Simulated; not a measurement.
InSb:
```cif
data_InSb
_chemical_formula_sum 'Sb1 In1'
_space_group_name_H-M_alt 'P 1'
_space_group_IT_number 1
_cell_length_a 4.63584
_cell_length_b 4.63584
_cell_length_c 4.63584
_cell_angle_alpha 60.000
_cell_angle_beta 60.000
_cell_angle_gamma 60.000
loop_
_space_group_symop_operation_xyz
  'x, y, z'
loop_
_atom_site_label
_atom_site_type_symbol
_atom_site_fract_x
_atom_site_fract_y
_atom_site_fract_z
_atom_site_occupancy
Sb1 Sb 0.75000 0.75000 0.75000 1
In1 In 0.00000 0.00000 0.00000 1
```

Relaxed with r²SCAN. DFT-r²SCAN with PAW potentials gives no gap.

What gap does HSE06 give on the same cell (PAW)?

0.26 eV. The hybrid was solved on a coarser mesh and at special points; its gap is the smallest among all of these. On such a mesh it can open a false gap in a semimetal.

```csv
k,v1 r²SCAN,c1 r²SCAN,v1 HSE06,c1 HSE06
Γ,0.00,0.02,0.00,0.26
X,-2.23,1.57,[?],[?]
L,-0.99,0.77,[?],[?]
W,-2.67,3.71,[?],[?]
K,-1.89,1.88,[?],[?]
```

Top valence (v1) and lowest conduction level (c1) in eV from each method's valence maximum (which need not be a listed point): supply the withheld HSE06 values.


- L, v1 HSE06: -1.03
- L, c1 HSE06: 1.04
- W, v1 HSE06: -2.79
- W, c1 HSE06: 4.15
- K, v1 HSE06: -1.98
- K, c1 HSE06: 2.18
- X, v1 HSE06: -2.34
- X, c1 HSE06: 1.88

Cost on shared cores: the r²SCAN run (SCF on a 11×11×11 mesh, then bands and DOS) around 70 core-seconds (rough), the HSE06 run (SCF on 6×6×6, then a few points) very roughly 2.7 core-minutes; the tasks are unlike.

Space group F-43m (zinc blende). The cell was relaxed with r²SCAN under the symmetry of its start; of distortions, only those at the zone centre were tested. The measured gap is 0.26 eV (E0, Γ; static lattice; as given in arXiv:2302.06325), which this level misses. Spin–orbit coupling is left out wherever it is not named.

Potentials: the later of the program's two PAW sets.
